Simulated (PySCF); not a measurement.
C2H7N, triplet, at the geometry of the source list (a higher spin typed on purpose: for a closed-shell molecule this is an excited state); B3LYP/def2-SVP, IEF-PCM(dichloromethane) (PySCF).

The PySCF input:
```python
from pyscf import gto, scf, dft, solvent

mol = gto.M(
    atom='''
C     1.04690000    0.47420000   -0.02310000
C    -0.08440000   -0.53690000   -0.15580000
N    -1.36830000    0.14150000   -0.05070000
H     2.00860000   -0.01540000   -0.15110000
H     0.93950000    1.25090000   -0.77570000
H     1.02360000    0.94200000    0.96030000
H     0.04840000   -1.33170000    0.59900000
H    -0.04560000   -1.00550000   -1.14360000
H    -2.12820000   -0.52960000   -0.10670000
H    -1.44060000    0.61050000    0.84750000
''',
    basis='def2-svp',
    spin=2,
    verbose=4,
)

mf = dft.UKS(mol)
mf.xc = 'b3lyp'
mf = mf.PCM()
mf.with_solvent.method = 'IEF-PCM'
mf.with_solvent.eps = 8.93
mf.with_solvent.vdw_scale = 1.0
mf.kernel()
```

What the program printed (banner, timings and long lists left out):

```
PySCF version 2.14.0

[INPUT] verbose = 4
[INPUT] num. atoms = 10
[INPUT] num. electrons = 26
[INPUT] charge = 0
[INPUT] spin (= nelec alpha-beta = 2S) = 2
[INPUT] symmetry False subgroup None
[INPUT] Mole.unit = angstrom
[INPUT] Symbol           X                Y                Z      unit          X                Y                Z       unit  Magmom
[INPUT]  1 C      1.046900000000   0.474200000000  -0.023100000000 AA    1.978354279807   0.896108128269  -0.043652673477 Bohr   0.0
[INPUT]  2 C     -0.084400000000  -0.536900000000  -0.155800000000 AA   -0.159492884913  -1.014593956279  -0.294419330207 Bohr   0.0
[INPUT]  3 N     -1.368300000000   0.141500000000  -0.050700000000 AA   -2.585712256242   0.267396246626  -0.095809114515 Bohr   0.0
[INPUT]  4 H      2.008600000000  -0.015400000000  -0.151100000000 AA    3.795703893801  -0.029101782318  -0.285537617422 Bohr   0.0
[INPUT]  5 H      0.939500000000   1.250900000000  -0.775700000000 AA    1.775397694029   2.363858409218  -1.465860554825 Bohr   0.0
[INPUT]  6 H      1.023600000000   0.942000000000   0.960300000000 AA    1.934323661105   1.780122009340   1.814703997420 Bohr   0.0
[INPUT]  7 H      0.048400000000  -1.331700000000   0.599000000000 AA    0.091462744429  -2.516548280083   1.131945948614 Bohr   0.0
[INPUT]  8 H     -0.045600000000  -1.005500000000  -1.143600000000 AA   -0.086171511280  -1.900119618250  -2.161090796053 Bohr   0.0
[INPUT]  9 H     -2.128200000000  -0.529600000000  -0.106700000000 AA   -4.021715138299  -1.000798955570  -0.201633777491 Bohr   0.0
[INPUT] 10 H     -1.440600000000   0.610500000000   0.847500000000 AA   -2.722339455048   1.153677799047   1.601542890569 Bohr   0.0

nuclear repulsion = 83.2328339154683
number of shells = 39
number of NR pGTOs = 121
number of NR cGTOs = 77
basis = def2-svp
ecp = {}

******** <class 'pyscf.solvent._attach_solvent.PCMUKS'> ********
method = PCMUKS
initial guess = minao
damping factor = 0
level_shift factor = 0
DIIS = <class 'pyscf.scf.diis.CDIIS'>
diis_start_cycle = 1
diis_space = 8
diis_damp = 0
SCF conv_tol = 1e-09
SCF conv_tol_grad = None
SCF max_cycles = 50
direct_scf = True
direct_scf_tol = 1e-13
number electrons alpha = 14  beta = 12
XC library pyscf.dft.libxc version 7.1.2
    S. Lehtola, C. Steigemann, M. J. T. Oliveira, and M. A. L. Marques,  SoftwareX 7, 1–5 (2018)
XC functionals = b3lyp
    P. J. Stephens, F. J. Devlin, C. F. Chabalowski, and M. J. Frisch,  J. Phys. Chem. 98, 11623 (1994)
radial grids:
    Treutler-Ahlrichs [JCP 102, 346 (1995); DOI:10.1063/1.469408] (M4) radial grids

becke partition: Becke, JCP 88, 2547 (1988); DOI:10.1063/1.454033
pruning grids: <function nwchem_prune>
grids dens level: 3
symmetrized grids: False
atomic radii adjust function: <function treutler_atomic_radii_adjust>
small_rho_cutoff = 0
******** <class 'pyscf.solvent.pcm.PCM'> (In testing) ********

WARN: PCM is an experimental feature. It is still in testing.
Features and APIs may be changed in the future.

lebedev_order = 29 (302 grids per sphere)
eps = 8.93
frozen = False
Set gradient conv threshold to 3.16228e-05
tot grids = 110800
PCM E_diel = -0.00150693945387146
Solvent Energy = -0.00150693945387146
init E= -135.104592908544

PCM E_diel = -0.00969300869770779
Solvent Energy = -0.00969300869770779
cycle= 1 E= -134.80619560614  delta_E= 0.298  |g|= 0.217  |ddm|= 5.94

PCM E_diel = -0.00501866740252584
Solvent Energy = -0.00501866740252584
cycle= 2 E= -134.794894635859  delta_E= 0.0113  |g|= 0.285  |ddm|= 2.28

PCM E_diel = -0.00352041495842513
Solvent Energy = -0.00352041495842513
cycle= 3 E= -134.838010352742  delta_E= -0.0431  |g|= 0.0456  |ddm|= 0.382

PCM E_diel = -0.00356556091333379
Solvent Energy = -0.00356556091333379
cycle= 4 E= -134.839673749905  delta_E= -0.00166  |g|= 0.0238  |ddm|= 0.647

PCM E_diel = -0.00385387513273372
Solvent Energy = -0.00385387513273372
cycle= 5 E= -134.840591843153  delta_E= -0.000918  |g|= 0.00699  |ddm|= 0.499

PCM E_diel = -0.00432122984336098
Solvent Energy = -0.00432122984336098
cycle= 6 E= -134.840928537777  delta_E= -0.000337  |g|= 0.0032  |ddm|= 0.466

PCM E_diel = -0.00460348451063487
Solvent Energy = -0.00460348451063487
cycle= 7 E= -134.841000672113  delta_E= -7.21e-05  |g|= 0.00175  |ddm|= 0.248

PCM E_diel = -0.0047010851072602
Solvent Energy = -0.0047010851072602
cycle= 8 E= -134.841009431995  delta_E= -8.76e-06  |g|= 0.000797  |ddm|= 0.0584

PCM E_diel = -0.00475453551943847
Solvent Energy = -0.00475453551943847
cycle= 9 E= -134.841014506588  delta_E= -5.07e-06  |g|= 0.000479  |ddm|= 0.0405

PCM E_diel = -0.00481107234948844
Solvent Energy = -0.00481107234948844
cycle= 10 E= -134.841019815946  delta_E= -5.31e-06  |g|= 0.000433  |ddm|= 0.0487

PCM E_diel = -0.00488280871669227
Solvent Energy = -0.00488280871669227
cycle= 11 E= -134.841025110245  delta_E= -5.29e-06  |g|= 0.000324  |ddm|= 0.0598

PCM E_diel = -0.00506585873692639
Solvent Energy = -0.00506585873692639
cycle= 12 E= -134.841031399207  delta_E= -6.29e-06  |g|= 0.000167  |ddm|= 0.125

PCM E_diel = -0.00514434291397755
Solvent Energy = -0.00514434291397755
cycle= 13 E= -134.841032018912  delta_E= -6.2e-07  |g|= 5.95e-05  |ddm|= 0.0416

PCM E_diel = -0.00516286328640164
Solvent Energy = -0.00516286328640164
cycle= 14 E= -134.841032056095  delta_E= -3.72e-08  |g|= 1.94e-05  |ddm|= 0.0104

PCM E_diel = -0.00516551475349661
Solvent Energy = -0.00516551475349661
cycle= 15 E= -134.841032057306  delta_E= -1.21e-09  |g|= 9.55e-06  |ddm|= 0.00185

PCM E_diel = -0.0051663517002547
Solvent Energy = -0.0051663517002547
cycle= 16 E= -134.841032057368  delta_E= -6.2e-11  |g|= 2.78e-06  |ddm|= 0.00035

PCM E_diel = -0.00516623374371484
Solvent Energy = -0.00516623374371484
Extra cycle  E= -134.84103205738  delta_E= -1.16e-11  |g|= 2.63e-06  |ddm|= 6.67e-05
converged SCF energy = -134.84103205738  <S^2> = 2.0033047  2S+1 = 3.0022023
```
